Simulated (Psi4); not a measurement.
**HSE06/aug-cc-pVDZ run of C2H2F2 (vinylidene fluoride)**

Aim: the vertical ionisation energy of C2H2F2 (vinylidene fluoride) at HSE06/aug-cc-pVDZ, from 2 runs. 

Program for the calculation: Psi4 1.11.

2 further runs of the same task are left out: 2 set aside as unsound or not needed. Runs told in other sessions of the task aren't counted.

**Measured values to compare with.**

From NIST CCCBDB, for the gas: dipole moment 1.38 D.

The results are compared with them further down.

### 1 The structure to begin with

C2H2F2: 6 atoms, total charge 0, spin state singlet. SMILES: `C=C(F)F`. The shape is that of a PBE0-D4/def2-TZVP optimisation.

Bond lengths: C1–C2 1.315 Å, C2–F3 1.313 Å, C2–F4 1.313 Å, C1–H5 1.079 Å, C1–H6 1.079 Å. Angles: C1–C2–F3 125.2°, C1–C2–F4 125.2°, F3–C2–F4 109.6°, C2–C1–H5 119.7°, C2–C1–H6 119.7°, H5–C1–H6 120.6°.

### 2 Energy and gradient at HSE06/aug-cc-pVDZ

calc.py reads:

```python
import psi4

psi4.set_memory(1600000000)
psi4.set_num_threads(1)
psi4.set_output_file('run.log', False)

m = psi4.geometry("""
0 1
C     -0.21901926     0.89006100    -1.02876690
C      0.19842124    -0.74568593     0.79387394
F     -0.85963641    -0.68710442     3.03792372
F      1.73703625    -2.68737952     0.64817606
H      0.74493004     0.68143524    -2.81266836
H     -1.52236337     2.42792012    -0.72603278
units bohr
symmetry c1
no_reorient
no_com
""")

psi4.set_options({
    'basis': 'aug-cc-pVDZ',
    'puream': True,
    'e_convergence': 1e-09,
    'd_convergence': 1e-08,
    'scf_type': 'pk',
    'dft_radial_points': 99,
    'dft_spherical_points': 590,
})

E, wfn = psi4.gradient('hse06', return_wfn=True)
psi4.oeprop(wfn, 'LOWDIN_CHARGES', 'QUADRUPOLE', 'MULLIKEN_CHARGES', title='HSE06')
print('gradient / Eh bohr^-1')
print(E.np.round(6))
print(f'energy = {wfn.energy():.10f} Eh')
```

Run with:

```console
$ python calc.py
```

run.log:

```text
[...]
  Running in c1 symmetry.
[...]
  Nuclear repulsion =  118.253191779495253
[...]
  Multiplicity = 1
[...]
  Nalpha       = 16
  Nbeta        = 16
[...]
    Number of basis functions: 110
[...]
   @RKS iter   1:  -276.58655221969542   -1.37958e-01   6.47330e-03 DIIS/ADIIS
[...]
   @RKS iter  11:  -276.84499926737396    5.54792e-11   1.15498e-09 DIIS
[...]
    Orbital Energies [Eh]
    ---------------------
    Doubly Occupied:
       1A    -24.828554     2A    -24.828550     3A    -10.398004
       4A    -10.230482     5A     -1.327090     6A     -1.263947
       7A     -0.803326     8A     -0.661111     9A     -0.599081
      10A     -0.540358    11A     -0.534905    12A     -0.461525
      13A     -0.455454    14A     -0.444127    15A     -0.420266
      16A     -0.271469
[...]
  @RKS Final Energy:  -276.84499926737396
   => Energetics <=
    Nuclear Repulsion Energy =            118.2531917794952534
    One-Electron Energy =                -616.1203943961093046
    Two-Electron Energy =                 245.9598153687181536
    DFT Exchange-Correlation Energy =     -24.9376120194780668
    Empirical Dispersion Energy =           0.0000000000000000
    VV10 Nonlocal Energy =                  0.0000000000000000
    Total Energy =                       -276.8449992673739644
[...]
  -Total Gradient:
     Atom            X                  Y                   Z
    ------   -----------------  -----------------  -----------------
       1        0.000840966230    -0.003236190859     0.003584155714
       2        0.000402480828    -0.001579324679     0.001758235058
       3        0.004150166208    -0.000010162319    -0.009170460615
       4       -0.006170134493     0.007934608023     0.000334715358
       5       -0.002120392939     0.000370270593     0.004069136787
       6        0.002899110845    -0.003487646074    -0.000566462178
[...]
 Multipole Moments:
 ------------------------------------------------------------------------------------
     Multipole            Electronic (a.u.)      Nuclear  (a.u.)        Total (a.u.)
 ------------------------------------------------------------------------------------
 L = 1.  Multiply by 2.5417464519 to convert [e a0] to [Debye]
 Dipole X            :         -7.0776961            6.9955771           -0.0821190
 Dipole Y            :         26.7164379          -26.3947497            0.3216882
 Dipole Z            :        -28.5853124           28.2268391           -0.3584733
 Magnitude           :                                                    0.4886000
 L = 2.  Multiply by 1.3450342976 to convert [e a0^2] to [Debye ang]
 Quadrupole XX       :        -53.8947718           37.2029808          -16.6917911
 Quadrupole XY       :         41.7807013          -41.9426986           -0.1619974
[...]
  Mulliken Charges: (a.u.)
   Center  Symbol    Alpha    Beta     Spin     Total
       1     C     2.81783  2.81783  0.00000  0.36434
       2     C     2.42465  2.42465  0.00000  1.15070
       3     F     4.70779  4.70779  0.00000 -0.41558
       4     F     4.70779  4.70779  0.00000 -0.41559
       5     H     0.67099  0.67099  0.00000 -0.34199
       6     H     0.67095  0.67095  0.00000 -0.34189
   Total alpha = 16.00000, Total beta = 16.00000, Total charge = -0.00000
  Lowdin Charges: (a.u.)
   Center  Symbol    Alpha    Beta     Spin     Total
[...]
```

Standard output:

```text
gradient / Eh bohr^-1
[[ 8.410e-04 -3.236e-03  3.584e-03]
 [ 4.020e-04 -1.579e-03  1.758e-03]
 [ 4.150e-03 -1.000e-05 -9.170e-03]
 [-6.170e-03  7.935e-03  3.350e-04]
 [-2.120e-03  3.700e-04  4.069e-03]
 [ 2.899e-03 -3.488e-03 -5.660e-04]]
energy = -276.8449992674 Eh
```

Run time: 84 s. Hardware: 1 thread of Intel Xeon Platinum 8259CL at 2.50GHz (Skylake/Cascade Lake), shared host; peak memory 0.69 GiB.

### 3 The doublet cation: the energy at UHSE06/aug-cc-pVDZ

c2h2f2.dat reads:

```
memory 1.6 GB

molecule {
  1 2
  C     -0.21901926     0.89006100    -1.02876690
  C      0.19842124    -0.74568593     0.79387394
  F     -0.85963641    -0.68710442     3.03792372
  F      1.73703625    -2.68737952     0.64817606
  H      0.74493004     0.68143524    -2.81266836
  H     -1.52236337     2.42792012    -0.72603278
  units au
  symmetry c1
}

set {
  reference uks
  puream true
  e_convergence 1e-09
  d_convergence 1e-08
  scf_type pk
  dft_radial_points 99
  dft_spherical_points 590
  maxiter 100
}

e_tot, wfn = energy("hse06/aug-cc-pVDZ", return_wfn=True)
oeprop(wfn, "WIBERG_LOWDIN_INDICES", "MAYER_INDICES", "LOWDIN_CHARGES", title="HSE06")
```

Run with:

```console
$ psi4 -n 1 c2h2f2.dat c2h2f2.out
```

c2h2f2.out:

```text
[...]
  Running in c1 symmetry.
[...]
  Nuclear repulsion =  118.253191779495239
[...]
  Multiplicity = 2
[...]
  Nalpha       = 16
  Nbeta        = 15
[...]
    Number of basis functions: 110
[...]
   @UKS iter   1:  -276.36861338765323    7.99811e-02   3.90521e-03 DIIS/ADIIS
[...]
   @UKS iter  13:  -276.46276752048300   -1.11413e-11   1.34144e-09 DIIS
[...]
   @S^2 Observed:                7.525214448E-01
[...]
    Orbital Energies [Eh]
    ---------------------
    Alpha Occupied:
       1A    -25.124440     2A    -25.124437     3A    -10.743713
       4A    -10.584166     5A     -1.616293     6A     -1.550705
       7A     -1.150123     8A     -0.948346     9A     -0.886001
      10A     -0.838004    11A     -0.835593    12A     -0.746602
      13A     -0.745574    14A     -0.737024    15A     -0.706147
      16A     -0.616753
    Alpha Virtual:
      17A     -0.321375    18A     -0.201443    19A     -0.182080
      20A     -0.149047    21A     -0.124041    22A     -0.118817
      23A     -0.110986    24A     -0.082724    25A     -0.071848
[...]
  @UKS Final Energy:  -276.46276752048300
   => Energetics <=
    Nuclear Repulsion Energy =            118.2531917794952392
    One-Electron Energy =                -606.5722211988893378
    Two-Electron Energy =                 236.5033612231452196
    DFT Exchange-Correlation Energy =     -24.6470993242341017
    Empirical Dispersion Energy =           0.0000000000000000
    VV10 Nonlocal Energy =                  0.0000000000000000
    Total Energy =                       -276.4627675204829984
  UHF NO Occupations:
  HONO-2 :   14  A 1.9997785
  HONO-1 :   15  A 1.9993164
[...]
 Multipole Moments:
 ------------------------------------------------------------------------------------
     Multipole            Electronic (a.u.)      Nuclear  (a.u.)        Total (a.u.)
 ------------------------------------------------------------------------------------
 L = 1.  Multiply by 2.5417464519 to convert [e a0] to [Debye]
 Dipole X            :          0.5185815           -0.8221528           -0.3035712
 Dipole Y            :         -2.0318487            3.2212958            1.1894471
 Dipole Z            :          2.2640493           -3.5894198           -1.3253705
 Magnitude           :                                                    1.8065289
[...]
```

Wall time 81 s (1 thread of Intel Xeon Platinum 8259CL at 2.50GHz (Skylake/Cascade Lake), shared host); peak memory 0.69 GiB.

### 4 What came out

Level: HSE06/aug-cc-pVDZ.

| quantity | value |
| --- | --- |
| singlet C2H2F2: total energy | -276.84500 Eh |
| singlet C2H2F2: dipole moment | 1.24 D |
| singlet C2H2F2: HOMO energy | -7.39 eV |
| singlet C2H2F2: LUMO energy | -0.22 eV |
| singlet C2H2F2: HOMO–LUMO gap | 7.17 eV |
| singlet C2H2F2: largest force on an atom | 0.518 eV/Å |
| doublet cation: total energy | -276.46277 Eh |
| doublet cation: HOMO energy (highest over α and β) | -16.78 eV |
| doublet cation: LUMO energy (lowest over α and β) | -13.40 eV |
| doublet cation: ⟨S²⟩ | 0.753 |
| vertical ionisation energy (to the doublet cation) | 10.401 eV |

The vertical ionisation energy comes to 10.40 eV (1004 kJ/mol). The largest force (singlet C2H2F2) is 0.52 eV/Å: the shape isn't a stationary point for this species at this level. −ε(HOMO) before ionisation, 7.39 eV, is 3.01 eV below this ionisation energy. Mulliken charges (singlet C2H2F2) run from -0.42 on F4 to +1.15 on C2; in a basis this large or diffuse they mean little. At HSE06/aug-cc-pVDZ: Experiment gives 1.38 D for the dipole moment (NIST CCCBDB), so the computed value is 0.14 D (10 %) too low.
